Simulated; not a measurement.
# SiNH₂ (quartet): SPW92, PBE, r2SCAN, PBE0, B3LYP, wB97X-V over vertical spin and charge gaps and displaced geometries, cc-pVDZ, part 2 of 3

Gaussian basis; cc-pVDZ, all electrons in the functionals.

### Step 17. r2SCAN, displaced geometry v1

The input, in.yaml:

```yaml
crystal:
  periodic: [false, false, false]
  atoms:
    - {symbol: Si, position_ang: [0.000459, 0.004589, 0.656485]}
    - {symbol: N, position_ang: [-0.000374, -0.011554, -1.080671]}
    - {symbol: H, position_ang: [0.047590, -0.805050, -1.652435]}
    - {symbol: H, position_ang: [-0.055187, 0.837748, -1.622633]}
basis:
  gaussian: {orbitals: cc-pVDZ}
magnetization: {spin_polarized: true, initial_magnetization: 3}
hamiltonian: {xc: {name: r2SCAN}}
output: {forces: true}
```

Started as:

```bash
> dft run in.yaml --threads 1 --pin off --events-out ev --progress --plain --max-ram 2393MiB
```

The log of the run:

```text
Functional definition: r2SCAN
  name "r2SCAN"
  cite "Furness, Kaplan, Ning, Perdew & Sun, J. Phys. Chem. Lett. 11, 8208 (2020) doi:10.1021/acs.jpclett.0c02405"
  cite "Furness, Kaplan, Ning, Perdew & Sun, J. Phys. Chem. Lett. 11, 9248 (2020) doi:10.1021/acs.jpclett.0c03077"
  parent r2scan
  parameter k0 = 0.174
  parameter k1 = 0.065
  parameter a1 = 4.9479
  exchange = r2scan_x(k0 = k0, k1 = k1, a1 = a1)
  correlation = r2scan_c
552 factors; their error is unknown
mean field evaluation 1: about -9387.8184 eV, gradient 3.9e1 eV
mean field evaluation 2: about -9366.0931 eV, gradient 7.0e1 eV
mean field evaluation 4: about -9393.9666 eV, gradient 2.1e0 eV
mean field evaluation 8: about -9394.0025 eV, gradient 3.0e-2 eV
mean field evaluation 16: about -9393.9884 eV, gradient 5.5e-5 eV
mean field -9393.98840183 eV, -345.2227062933 hartree, gradient 5.5e-5 eV, S^2 3.752864; 3 other end points of the search recorded, 0 dependent functions left out
the calculation of the forces begins
reference -9393.98841087 eV, -345.2227066253 hartree; 13, 10 occupied and 29, 32 virtual orbitals, 552 factors
Total energy: -9393.98841087 eV, -345.2227066253 hartree
Atom 0 at     0.000459     0.004589     0.656485 Å, force     0.003771    -0.074847     0.306421 eV/Å
Atom 1 at    -0.000374    -0.011554    -1.080671 Å, force    -0.080377     1.389680     0.312567 eV/Å
Atom 2 at     0.047590    -0.805050    -1.652435 Å, force     0.097920    -1.632149    -0.701225 eV/Å
Atom 3 at    -0.055187     0.837748    -1.622633 Å, force    -0.021314     0.317317     0.082237 eV/Å
Dipole moment:    -0.001401     0.012258    -0.265205 e Å
```

It took 2.7 s on 1 thread of Arm Neoverse V2, shared host.

From the report: ⟨S²⟩ of the determinant 3.753 (pure quartet: 3.75).

From charge 0, quartet: +0.7 kcal/mol.

### Step 18. r2SCAN, displaced geometry v2

The input, in.yaml:

```yaml
crystal:
  periodic: [false, false, false]
  atoms:
    - {symbol: Si, position_ang: [0.054491, -0.000297, 0.646913]}
    - {symbol: N, position_ang: [-0.110383, 0.008077, -1.067496]}
    - {symbol: H, position_ang: [-0.033763, -0.877153, -1.604827]}
    - {symbol: H, position_ang: [0.049346, 0.773189, -1.586613]}
basis:
  gaussian: {orbitals: cc-pVDZ}
magnetization: {spin_polarized: true, initial_magnetization: 3}
hamiltonian: {xc: {name: r2SCAN}}
output: {forces: true}
```

Launched as before.

The log of the run:

```text
Functional definition: r2SCAN
  name "r2SCAN"
  cite "Furness, Kaplan, Ning, Perdew & Sun, J. Phys. Chem. Lett. 11, 8208 (2020) doi:10.1021/acs.jpclett.0c02405"
  cite "Furness, Kaplan, Ning, Perdew & Sun, J. Phys. Chem. Lett. 11, 9248 (2020) doi:10.1021/acs.jpclett.0c03077"
  parent r2scan
  parameter k0 = 0.174
  parameter k1 = 0.065
  parameter a1 = 4.9479
  exchange = r2scan_x(k0 = k0, k1 = k1, a1 = a1)
  correlation = r2scan_c
552 factors; their error is unknown
mean field evaluation 1: about -9387.6450 eV, gradient 3.9e1 eV
mean field evaluation 2: about -9365.1821 eV, gradient 7.1e1 eV
mean field evaluation 4: about -9393.8356 eV, gradient 2.9e0 eV
mean field evaluation 8: about -9393.8931 eV, gradient 8.0e-2 eV
mean field evaluation 16: about -9393.8932 eV, gradient 5.2e-5 eV
mean field -9393.89316358 eV, -345.2192063520 hartree, gradient 5.2e-5 eV, S^2 3.753164; 3 other end points of the search recorded, 0 dependent functions left out
the calculation of the forces begins
reference -9393.89317261 eV, -345.2192066840 hartree; 13, 10 occupied and 29, 32 virtual orbitals, 552 factors
Total energy: -9393.89317261 eV, -345.2192066840 hartree
Atom 0 at     0.054491    -0.000297     0.646913 Å, force     0.232740     0.011242     1.064034 eV/Å
Atom 1 at    -0.110383     0.008077    -1.067496 Å, force    -1.298874    -4.510823     0.707385 eV/Å
Atom 2 at    -0.033763    -0.877153    -1.604827 Å, force     0.098595     0.836478     0.586258 eV/Å
Atom 3 at     0.049346     0.773189    -1.586613 Å, force     0.967540     3.663103    -2.357677 eV/Å
Dipole moment:     0.036235    -0.025652    -0.292252 e Å
```

It took 2.5 s on 1 thread of Arm Neoverse V2, shared host.

From the report: ⟨S²⟩ of the determinant 3.753 (pure quartet: 3.75).

From charge 0, quartet: +2.9 kcal/mol.

### Step 19. PBE0, charge 0, quartet

The input, in.yaml:

```yaml
crystal:
  periodic: [false, false, false]
  atoms:
    - {symbol: Si, position_ang: [0.000000, 0.000000, 0.651167]}
    - {symbol: N, position_ang: [0.000000, 0.000000, -1.074836]}
    - {symbol: H, position_ang: [0.000000, -0.852806, -1.603987]}
    - {symbol: H, position_ang: [0.000000, 0.852806, -1.603987]}
basis:
  gaussian: {orbitals: cc-pVDZ}
magnetization: {spin_polarized: true, initial_magnetization: 3}
hamiltonian: {xc: {name: PBE0}}
output: {orbitals: {seedname: orbitals}}
```

Same command.

The log of the run, shortened:

```text
Functional definition: PBE0
  name "PBE0"
  cite "Adamo & Barone, J. Chem. Phys. 110, 6158 (1999) doi:10.1063/1.478522"
  cite "Perdew, Burke & Ernzerhof, Phys. Rev. Lett. 77, 3865 (1996) doi:10.1103/PhysRevLett.77.3865"
  parent pbe
[...]
407 factors; integrals over basis functions are off by at most 1.4e-3 eV
[...]
mean field -9390.38703718 eV, -345.0903585833 hartree, gradient 1.5e-5 eV, S^2 3.751601; 1 other end points of the search recorded, 0 dependent functions left out
reference -9390.38705747 eV, -345.0903593289 hartree; 13, 10 occupied and 29, 32 virtual orbitals, 407 factors
Total energy: -9390.38705747 eV, -345.0903593289 hartree
```

Run time: 1.1 s. Hardware: 1 thread of Arm Neoverse V2, shared host.

From the report: ⟨S²⟩ of the determinant 3.752 (pure quartet: 3.75).

### Step 20. PBE0, charge 0, doublet

Edit in.yaml of step 19 so:

```diff
@@ -9,3 +9,3 @@
   gaussian: {orbitals: cc-pVDZ}
-magnetization: {spin_polarized: true, initial_magnetization: 3}
+magnetization: {spin_polarized: true, initial_magnetization: 1}
 hamiltonian: {xc: {name: PBE0}}
```

Same command.

The log of the run, shortened:

```text
Functional definition: PBE0
  name "PBE0"
  cite "Adamo & Barone, J. Chem. Phys. 110, 6158 (1999) doi:10.1063/1.478522"
  cite "Perdew, Burke & Ernzerhof, Phys. Rev. Lett. 77, 3865 (1996) doi:10.1103/PhysRevLett.77.3865"
  parent pbe
[...]
407 factors; integrals over basis functions are off by at most 1.4e-3 eV
[...]
mean field -9393.81398805 eV, -345.2162967052 hartree, gradient 2.2e-5 eV, S^2 0.757643; 1 other end points of the search recorded, 0 dependent functions left out
reference -9393.81400857 eV, -345.2162974590 hartree; 12, 11 occupied and 30, 31 virtual orbitals, 407 factors
Total energy: -9393.81400857 eV, -345.2162974590 hartree
```

Wall time 1.1 s (1 thread of Arm Neoverse V2, shared host).

From the report: ⟨S²⟩ of the determinant 0.758 (pure doublet: 0.75).

From charge 0, quartet: -79.0 kcal/mol.

The fields below are evaluated on a grid from the run's orbitals.

Frontier orbitals at PBE0/cc-pVDZ (alpha spin), with the share of their density that lies nearest to each atom:

| orbital | energy (eV) | lies on |
| --- | --- | --- |
| HOMO | -4.58 | Si1 89 % |
| LUMO | -1.44 | Si1 81 %; N2 14 % |

ELF in a plane through or near 4 of the atoms.

Ten even steps from ' ' (0.00) to '@' (1.00):
```
                                                        
                                                        
                                  ::------::..          
                                ::++**##****==..        
                  ::====::      ::**%%@@@@%%%%++--      
                --##%%%%**--    ::**%%@@@@@@@@##++::    
              ::##@@@@@@@@##..  ::**%%@@@@@@@@%%##==..  
              ::##@@@@@@@@%%--::--++**##@@@@@@@@##==..  
              ..--##%%@@@@##****==........##@@@@##++::  
                ..--**##**--##%%==::**##----%%@@##++::  
                ..--**##**..##%%==--##%%--::%%%%##++::  
              ..--##%%@@@@##****==..::::::**@@@@##++::  
              ::##@@@@@@@@%%--::--++##%%@@@@@@@@##==..  
              ::##@@@@@@@@##..  ::**%%@@@@@@@@%%##==..  
                --##%%%%##--    ::**%%@@@@@@@@##++::    
                  ::====::      ::**%%@@@@@@%%++--      
                                ::++**####**==..        
                                  ::------::..          
                                                        
                                                        
```
The map spans 8.3 Å across and 6.9 Å up, centred on the molecule. Atoms in the plane (x, y in Å): Si1 (1.6, 0.0), N2 (-0.2, 0.0), H3 (-0.7, -0.9), H4 (-0.7, 0.9).

On the surface of density 0.002 e/bohr³ the electrostatic potential runs from -0.81 V near Si1 to 1.77 V near H3.

The spin density lies nearest to Si1 87 %.

### Step 21. PBE0, charge 0, sextet

Edit in.yaml of step 20 so:

```diff
@@ -9,3 +9,3 @@
   gaussian: {orbitals: cc-pVDZ}
-magnetization: {spin_polarized: true, initial_magnetization: 1}
+magnetization: {spin_polarized: true, initial_magnetization: 5}
 hamiltonian: {xc: {name: PBE0}}
```

Launched as before.

The log of the run, shortened:

```text
Functional definition: PBE0
  name "PBE0"
  cite "Adamo & Barone, J. Chem. Phys. 110, 6158 (1999) doi:10.1063/1.478522"
  cite "Perdew, Burke & Ernzerhof, Phys. Rev. Lett. 77, 3865 (1996) doi:10.1103/PhysRevLett.77.3865"
  parent pbe
[...]
407 factors; integrals over basis functions are off by at most 1.4e-3 eV
[...]
mean field -9384.17141508 eV, -344.8619386843 hartree, gradient 2.8e-5 eV, S^2 8.752510; 0 other end points of the search recorded, 0 dependent functions left out
reference -9384.17143770 eV, -344.8619395156 hartree; 14, 9 occupied and 28, 33 virtual orbitals, 407 factors
Total energy: -9384.17143770 eV, -344.8619395156 hartree
```

Run time: 1.1 s. Hardware: 1 thread of Arm Neoverse V2, shared host.

From the report: ⟨S²⟩ of the determinant 8.753 (pure sextet: 8.75).

From charge 0, quartet: +143.3 kcal/mol.

### Step 22. PBE0, charge 1, triplet

Edit in.yaml of step 21 so:

```diff
@@ -9,4 +9,5 @@
   gaussian: {orbitals: cc-pVDZ}
-magnetization: {spin_polarized: true, initial_magnetization: 5}
+total_charge: 1
+magnetization: {spin_polarized: true, initial_magnetization: 2}
 hamiltonian: {xc: {name: PBE0}}
-output: {orbitals: {seedname: orbitals}}
+output: {forces: true, orbitals: {seedname: orbitals}}
```

Same command.

The log of the run:

```text
Functional definition: PBE0
  name "PBE0"
  cite "Adamo & Barone, J. Chem. Phys. 110, 6158 (1999) doi:10.1063/1.478522"
  cite "Perdew, Burke & Ernzerhof, Phys. Rev. Lett. 77, 3865 (1996) doi:10.1103/PhysRevLett.77.3865"
  parent pbe
  parameter a = 0.25
  parameter kappa = 0.804
  parameter beta = 0.06672455060314922
  exchange = (1 - a)*pbe_x(kappa = kappa, mu = beta*pi^2/3) + a*exact_x
  correlation = pbe_c(beta = beta)
407 factors; integrals over basis functions are off by at most 1.4e-3 eV
mean field evaluation 1: about -9366.3332 eV, gradient 6.2e1 eV
mean field evaluation 2: about -9313.8958 eV, gradient 9.9e1 eV
mean field evaluation 4: about -9383.3630 eV, gradient 5.0e0 eV
mean field evaluation 8: about -9383.6198 eV, gradient 1.7e-1 eV
mean field evaluation 16: about -9383.6204 eV, gradient 5.4e-5 eV
mean field evaluation 32: about -9383.6204 eV, gradient 9.7e-6 eV
mean field -9383.62038037 eV, -344.8416885324 hartree, gradient 9.7e-6 eV, S^2 2.014539; 2 other end points of the search recorded, 0 dependent functions left out
the calculation of the forces begins
reference -9383.62040221 eV, -344.8416893347 hartree; 12, 10 occupied and 30, 32 virtual orbitals, 407 factors
Total energy: -9383.62040221 eV, -344.8416893347 hartree
Atom 0 at     0.000000     0.000000     0.651167 Å, force    -0.000000    -0.000000    -1.624994 eV/Å
Atom 1 at     0.000000     0.000000    -1.074836 Å, force     0.000000     0.000000     2.351372 eV/Å
Atom 2 at     0.000000    -0.852806    -1.603987 Å, force    -0.000000    -0.833511    -0.363189 eV/Å
Atom 3 at     0.000000     0.852806    -1.603987 Å, force    -0.000000     0.833511    -0.363189 eV/Å
Dipole moment:     0.000000    -0.000000     0.116503 e Å
```

It took 1.4 s on 1 thread of Arm Neoverse V2, shared host.

From the report: ⟨S²⟩ of the determinant 2.015 (pure triplet: 2.00).

From charge 0, quartet: +156.0 kcal/mol.

### Step 23. PBE0, charge 1, quintet

Edit in.yaml of step 22 so:

```diff
@@ -10,4 +10,4 @@
 total_charge: 1
-magnetization: {spin_polarized: true, initial_magnetization: 2}
+magnetization: {spin_polarized: true, initial_magnetization: 4}
 hamiltonian: {xc: {name: PBE0}}
-output: {forces: true, orbitals: {seedname: orbitals}}
+output: {orbitals: {seedname: orbitals}}
```

The command is unchanged.

The log of the run, shortened:

```text
Functional definition: PBE0
  name "PBE0"
  cite "Adamo & Barone, J. Chem. Phys. 110, 6158 (1999) doi:10.1063/1.478522"
  cite "Perdew, Burke & Ernzerhof, Phys. Rev. Lett. 77, 3865 (1996) doi:10.1103/PhysRevLett.77.3865"
  parent pbe
[...]
407 factors; integrals over basis functions are off by at most 1.4e-3 eV
[...]
mean field -9380.05344906 eV, -344.7106062242 hartree, gradient 3.5e-5 eV, S^2 6.003214; 0 other end points of the search recorded, 0 dependent functions left out
reference -9380.05347098 eV, -344.7106070298 hartree; 13, 9 occupied and 29, 33 virtual orbitals, 407 factors
Total energy: -9380.05347098 eV, -344.7106070298 hartree
```

Wall time 0.99 s (1 thread of Arm Neoverse V2, shared host).

From the report: ⟨S²⟩ of the determinant 6.003 (pure quintet: 6.00).

From charge 0, quartet: +238.3 kcal/mol.

### Step 24. PBE0, displaced geometry v1

The input, in.yaml:

```yaml
crystal:
  periodic: [false, false, false]
  atoms:
    - {symbol: Si, position_ang: [0.000459, 0.004589, 0.656485]}
    - {symbol: N, position_ang: [-0.000374, -0.011554, -1.080671]}
    - {symbol: H, position_ang: [0.047590, -0.805050, -1.652435]}
    - {symbol: H, position_ang: [-0.055187, 0.837748, -1.622633]}
basis:
  gaussian: {orbitals: cc-pVDZ}
magnetization: {spin_polarized: true, initial_magnetization: 3}
hamiltonian: {xc: {name: PBE0}}
output: {forces: true, orbitals: {seedname: orbitals}}
```

The command is unchanged.

The log of the run:

```text
Functional definition: PBE0
  name "PBE0"
  cite "Adamo & Barone, J. Chem. Phys. 110, 6158 (1999) doi:10.1063/1.478522"
  cite "Perdew, Burke & Ernzerhof, Phys. Rev. Lett. 77, 3865 (1996) doi:10.1103/PhysRevLett.77.3865"
  parent pbe
  parameter a = 0.25
  parameter kappa = 0.804
  parameter beta = 0.06672455060314922
  exchange = (1 - a)*pbe_x(kappa = kappa, mu = beta*pi^2/3) + a*exact_x
  correlation = pbe_c(beta = beta)
406 factors; integrals over basis functions are off by at most 1.4e-3 eV
mean field evaluation 1: about -9385.6302 eV, gradient 3.4e1 eV
mean field evaluation 2: about -9372.3787 eV, gradient 5.7e1 eV
mean field evaluation 4: about -9390.2382 eV, gradient 1.5e0 eV
mean field evaluation 8: about -9390.3522 eV, gradient 1.5e-1 eV
mean field evaluation 16: about -9390.3524 eV, gradient 1.2e-4 eV
mean field -9390.35236701 eV, -345.0890844783 hartree, gradient 2.1e-6 eV, S^2 3.751599; 2 other end points of the search recorded, 0 dependent functions left out
the calculation of the forces begins
reference -9390.35238733 eV, -345.0890852249 hartree; 13, 10 occupied and 29, 32 virtual orbitals, 406 factors
Total energy: -9390.35238733 eV, -345.0890852249 hartree
Atom 0 at     0.000459     0.004589     0.656485 Å, force     0.003524    -0.075410     0.279229 eV/Å
Atom 1 at    -0.000374    -0.011554    -1.080671 Å, force    -0.080721     1.405150     0.192049 eV/Å
Atom 2 at     0.047590    -0.805050    -1.652435 Å, force     0.097060    -1.621509    -0.629258 eV/Å
Atom 3 at    -0.055187     0.837748    -1.622633 Å, force    -0.019863     0.291769     0.157980 eV/Å
Dipole moment:    -0.001397     0.012178    -0.270166 e Å
```

Run time: 2 s. Hardware: 1 thread of Arm Neoverse V2, shared host.

From the report: ⟨S²⟩ of the determinant 3.752 (pure quartet: 3.75).

From charge 0, quartet: +0.8 kcal/mol.

### Step 25. PBE0, displaced geometry v2

The input, in.yaml:

```yaml
crystal:
  periodic: [false, false, false]
  atoms:
    - {symbol: Si, position_ang: [0.054491, -0.000297, 0.646913]}
    - {symbol: N, position_ang: [-0.110383, 0.008077, -1.067496]}
    - {symbol: H, position_ang: [-0.033763, -0.877153, -1.604827]}
    - {symbol: H, position_ang: [0.049346, 0.773189, -1.586613]}
basis:
  gaussian: {orbitals: cc-pVDZ}
magnetization: {spin_polarized: true, initial_magnetization: 3}
hamiltonian: {xc: {name: PBE0}}
output: {forces: true, orbitals: {seedname: orbitals}}
```

Same command.

The log of the run:

```text
Functional definition: PBE0
  name "PBE0"
  cite "Adamo & Barone, J. Chem. Phys. 110, 6158 (1999) doi:10.1063/1.478522"
  cite "Perdew, Burke & Ernzerhof, Phys. Rev. Lett. 77, 3865 (1996) doi:10.1103/PhysRevLett.77.3865"
  parent pbe
  parameter a = 0.25
  parameter kappa = 0.804
  parameter beta = 0.06672455060314922
  exchange = (1 - a)*pbe_x(kappa = kappa, mu = beta*pi^2/3) + a*exact_x
  correlation = pbe_c(beta = beta)
406 factors; integrals over basis functions are off by at most 1.3e-3 eV
mean field evaluation 1: about -9385.5165 eV, gradient 3.4e1 eV
mean field evaluation 2: about -9372.7594 eV, gradient 5.6e1 eV
mean field evaluation 4: about -9390.1463 eV, gradient 1.4e0 eV
mean field evaluation 8: about -9390.2655 eV, gradient 8.8e-2 eV
mean field evaluation 16: about -9390.2659 eV, gradient 3.5e-4 eV
mean field -9390.26586849 eV, -345.0859057162 hartree, gradient 5.4e-5 eV, S^2 3.752171; 2 other end points of the search recorded, 0 dependent functions left out
the calculation of the forces begins
reference -9390.26588868 eV, -345.0859064582 hartree; 13, 10 occupied and 29, 32 virtual orbitals, 406 factors
Total energy: -9390.26588868 eV, -345.0859064582 hartree
Atom 0 at     0.054491    -0.000297     0.646913 Å, force     0.254557     0.010758     1.079440 eV/Å
Atom 1 at    -0.110383     0.008077    -1.067496 Å, force    -1.357965    -4.543645     0.558489 eV/Å
Atom 2 at    -0.033763    -0.877153    -1.604827 Å, force     0.114436     0.873153     0.659452 eV/Å
Atom 3 at     0.049346     0.773189    -1.586613 Å, force     0.988972     3.659734    -2.297381 eV/Å
Dipole moment:     0.037379    -0.025950    -0.302306 e Å
```

Run time: 1.4 s. Hardware: 1 thread of Arm Neoverse V2, shared host.

From the report: ⟨S²⟩ of the determinant 3.752 (pure quartet: 3.75).

From charge 0, quartet: +2.8 kcal/mol.

### Step 26. B3LYP, charge 0, quartet

The input, in.yaml:

```yaml
crystal:
  periodic: [false, false, false]
  atoms:
    - {symbol: Si, position_ang: [0.000000, 0.000000, 0.651167]}
    - {symbol: N, position_ang: [0.000000, 0.000000, -1.074836]}
    - {symbol: H, position_ang: [0.000000, -0.852806, -1.603987]}
    - {symbol: H, position_ang: [0.000000, 0.852806, -1.603987]}
basis:
  gaussian: {orbitals: cc-pVDZ}
magnetization: {spin_polarized: true, initial_magnetization: 3}
hamiltonian: {xc: {name: B3LYP}}
```

Launched as before.

The log of the run, shortened:

```text
Functional definition: B3LYP
  name "B3LYP"
  cite "Stephens, Devlin, Chabalowski & Frisch, J. Phys. Chem. 98, 11623 (1994) doi:10.1021/j100096a001"
  cite "Becke, Phys. Rev. A 38, 3098 (1988) doi:10.1103/PhysRevA.38.3098"
  cite "Lee, Yang & Parr, Phys. Rev. B 37, 785 (1988) doi:10.1103/PhysRevB.37.785"
  cite "Vosko, Wilk & Nusair, Can. J. Phys. 58, 1200 (1980) doi:10.1139/p80-159"
[...]
407 factors; integrals over basis functions are off by at most 1.4e-3 eV
[...]
mean field -9395.69351272 eV, -345.2853679627 hartree, gradient 1.9e-5 eV, S^2 3.751814; 1 other end points of the search recorded, 0 dependent functions left out
reference -9395.69368671 eV, -345.2853743567 hartree; 13, 10 occupied and 29, 32 virtual orbitals, 407 factors
Total energy: -9395.69368671 eV, -345.2853743567 hartree
```

Run time: 1.1 s. Hardware: 1 thread of Arm Neoverse V2, shared host.

From the report: ⟨S²⟩ of the determinant 3.752 (pure quartet: 3.75).

### Step 27. B3LYP, charge 0, doublet

Edit in.yaml of step 26 so:

```diff
@@ -9,3 +9,3 @@
   gaussian: {orbitals: cc-pVDZ}
-magnetization: {spin_polarized: true, initial_magnetization: 3}
+magnetization: {spin_polarized: true, initial_magnetization: 1}
 hamiltonian: {xc: {name: B3LYP}}
```

Launched as before.

The log of the run, shortened:

```text
Functional definition: B3LYP
  name "B3LYP"
  cite "Stephens, Devlin, Chabalowski & Frisch, J. Phys. Chem. 98, 11623 (1994) doi:10.1021/j100096a001"
  cite "Becke, Phys. Rev. A 38, 3098 (1988) doi:10.1103/PhysRevA.38.3098"
  cite "Lee, Yang & Parr, Phys. Rev. B 37, 785 (1988) doi:10.1103/PhysRevB.37.785"
  cite "Vosko, Wilk & Nusair, Can. J. Phys. 58, 1200 (1980) doi:10.1139/p80-159"
[...]
407 factors; integrals over basis functions are off by at most 1.4e-3 eV
[...]
mean field -9399.43043182 eV, -345.4226972068 hartree, gradient 3.5e-5 eV, S^2 0.755052; 1 other end points of the search recorded, 0 dependent functions left out
reference -9399.43061486 eV, -345.4227039331 hartree; 12, 11 occupied and 30, 31 virtual orbitals, 407 factors
Total energy: -9399.43061486 eV, -345.4227039331 hartree
```

It took 1 s on 1 thread of Arm Neoverse V2, shared host.

From the report: ⟨S²⟩ of the determinant 0.755 (pure doublet: 0.75).

From charge 0, quartet: -86.2 kcal/mol.

### Step 28. B3LYP, charge 0, sextet

Edit in.yaml of step 27 so:

```diff
@@ -9,3 +9,3 @@
   gaussian: {orbitals: cc-pVDZ}
-magnetization: {spin_polarized: true, initial_magnetization: 1}
+magnetization: {spin_polarized: true, initial_magnetization: 5}
 hamiltonian: {xc: {name: B3LYP}}
```

The command is unchanged.

The log of the run, shortened:

```text
Functional definition: B3LYP
  name "B3LYP"
  cite "Stephens, Devlin, Chabalowski & Frisch, J. Phys. Chem. 98, 11623 (1994) doi:10.1021/j100096a001"
  cite "Becke, Phys. Rev. A 38, 3098 (1988) doi:10.1103/PhysRevA.38.3098"
  cite "Lee, Yang & Parr, Phys. Rev. B 37, 785 (1988) doi:10.1103/PhysRevB.37.785"
  cite "Vosko, Wilk & Nusair, Can. J. Phys. 58, 1200 (1980) doi:10.1139/p80-159"
[...]
407 factors; integrals over basis functions are off by at most 1.4e-3 eV
[...]
mean field -9389.33104174 eV, -345.0515514667 hartree, gradient 8.0e-5 eV, S^2 8.752140; 0 other end points of the search recorded, 0 dependent functions left out
reference -9389.33122615 eV, -345.0515582437 hartree; 14, 9 occupied and 28, 33 virtual orbitals, 407 factors
Total energy: -9389.33122615 eV, -345.0515582437 hartree
```

Run time: 1.1 s. Hardware: 1 thread of Arm Neoverse V2, shared host.

From the report: ⟨S²⟩ of the determinant 8.752 (pure sextet: 8.75).

From charge 0, quartet: +146.7 kcal/mol.

[end of part 2 of 3]
